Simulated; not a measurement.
**Data sheet: Hf (DFT)**

Hf:
```xyz
2
Lattice="3.1208 0.0000 0.0000 -1.5604 2.7027 0.0000 0.0000 0.0000 4.9388" Properties=species:S:1:pos:R:3 pbc="T T T"
Hf     0.0000     1.8018     1.2347
Hf     1.5604     0.9009     3.7041
```

Space group P6_3/mmc (No. 194), hcp (Mg type); conventional cell a = 3.121 Å, b = 3.121 Å, c = 4.939 Å, α = 90.00°, β = 90.00°, γ = 120.00°.

Method: the unnamed program at the LDA level (PAW). Geometry: relaxed at this level of theory. Other levels are named where they apply.

**Cell and energy**

```yaml
volume_per_atom: 20.83 Å³
density: 14.23 g/cm³
```

**Electronic structure**

```yaml
electronic_character: metallic (no gap)
Density of states at the Fermi level: 0.71 states/eV per atom (mean over ±0.08 eV)
```

**Mechanics**

```yaml
Bulk modulus (Birch–Murnaghan fit): 120 GPa
Pressure derivative B′: 3.4
Elastic constants (relaxed ions, GPa): C11 = 185, C12 = 85.9, C13 = 81.2, C33 = 217, C44 = 44.3
mechanical_stability: stable (all eigenvalues of C positive)
hill_bulk_and_shear_moduli: 120 and 49.8 GPa
Young's modulus: 131 GPa
Poisson's ratio: 0.32
debye_temperature_from_the_elastic_constants: 227 K
```

**Phonons**

```yaml
highest_zone_centre_frequency: 118 cm^-1
zone_centre_stability: no imaginary mode at Γ
```

Measured values beside these (the calculation is for a static lattice, so differences also hold thermal and zero-point effects unless the basis says static lattice):

| quantity | measured | LDA | basis and source |
|---|---|---|---|
| V (Å³/atom) | 22.30 | 20.83 | static lattice; 0 K; as given in K. Lejaeghere, V. Van Speybroeck, G. Van Oost et al., Critical reviews in solid state and materials sciences (2013), arXiv:1204.2733 |
| B₀ (GPa) | 110 | 120 | static lattice; 0 K; zero-point energy and finite temperature contributions removed; as given in Vázquez-Parga, Fernández-Martínez, Viñes, J. Chem. Theory Comput. (2023), doi:10.1021/acs.jctc.3c00612 |

The LDA relaxation kept the symmetry of its start. The run is not spin-polarised. As this level gives no gap, shear constants depend on the k-mesh and smearing (Fermi–Dirac, 0.1 eV here). As this level gives no gap, phonon frequencies hold no LO–TO term and depend on the k-mesh and smearing (Fermi–Dirac, 0.1 eV here). Axis ratios of metals converge slowly with the k-mesh, so a and c are less sure than the volume. On the denser mesh and wider smearing of the elastic run this cell carries a stress of 0.3 GPa. Scalar-relativistic: spin–orbit coupling is off unless named, which matters more the heavier the elements.

Potentials: the earlier of the program's two PAW sets. The files were generated under PBE; for other functionals the program regenerates the frozen cores, and for LDA and PBEsol the local potential too.
